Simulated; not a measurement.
SrVO₃ (cubic perovskite): measured values beside static-lattice DFT from the program (plane waves, PAW), each functional on its own relaxed cell.

Basis and source of the measured values:
- a, V: temperature not stated; as given in Samuel D. Marks, Lin Lin, Peng Zuo et al., Physical Review Materials (2021), arXiv:2103.05797

```json
[
 {"quantity": "a (Å)", "measured": "3.842", "HSE06": "3.825", "PBE": "3.858", "PBEsol": "?", "r²SCAN": "3.840"},
 {"quantity": "V (Å³/atom)", "measured": "11.34", "HSE06": "11.20", "PBE": "11.48", "PBEsol": "?", "r²SCAN": "11.33"}
]
```

Question: Some entries are withheld; supply them.

Answer: 
- a (Å), PBEsol: 3.809
- V (Å³/atom), PBEsol: 11.06

Where the basis is not the static lattice, differences also hold thermal and zero-point effects, which the calculations leave out.

Spin orders computed, not proven ground states: SrVO3, cubic perovskite with HSE06 ferromagnetic; SrVO3, cubic perovskite with r²SCAN ferromagnetic. Began spin-polarised and lost the moments: SrVO3, cubic perovskite with PBE; SrVO3, cubic perovskite with PBEsol. All cells were relaxed under the symmetry of their starts (and spin orders); stability against distortions was not tested throughout. No Hubbard U is applied. Scalar-relativistic: spin–orbit coupling is off unless named, which matters more the heavier the elements.

Potentials: the later of the program's two PAW sets.

The program is a plane-wave DFT code.
